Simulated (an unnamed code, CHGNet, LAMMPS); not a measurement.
## How well does each level of theory give the elastic constant C11 of graphite?

Reference value: 1109 ± 16 GPa (measured, temperature not stated, no zero-point or thermal correction; as tabulated in Savini et al. (2010), arXiv:1008.3639).

What do LCBOP C.lcbop, CHGNet 0.3.0, LDA, PBEsol, r²SCAN give, and how far is each from the reference?


| level (code) | value (GPa) | cell (Å³/atom) | difference (%) |
|---|---|---|---|
| LCBOP C.lcbop (LAMMPS) | 991 | 8.76 | -10.6 |
| CHGNet 0.3.0 (CHGNet) | 843 | 10.13 | -24 |
| LDA (unnamed code) | 1096 | 8.61 | -1.2 |
| PBEsol (unnamed code) | 978 | 9.53 | -11.8 |
| r²SCAN (unnamed code) | 1046 | 9.22 | -5.7 |

Leaving aside LCBOP C.lcbop, which can be fitted to such values or carry a doubt: The reference's temperature isn't stated, so close values are not ranked against it.

The measured value isn't corrected to a static lattice, so vibrations enter the comparison. A static lattice is as a rule stiffer than a warm one, by over a tenth in soft solids.  LDA, PBEsol, r²SCAN: the cell comes from a level without a dispersion term, which matters for the spacing of layers, chains or molecules. Each level is taken at its own relaxed cell. Cutoffs differ between the levels. The unnamed code's density-functional and Hartree–Fock values are scalar-relativistic unless marked +SOC, with PAW data made under PBE.

Empirical potentials (LCBOP C.lcbop) are fitted to chosen data, which need not cover the solid at hand: agreement can be built in, and what lay outside the fit can be far off. Machine-learned potentials (CHGNet 0.3.0) are trained on DFT data, which may include these solids.

Differences are worked out from the printed values.

The unnamed code is a program for electronic structure.
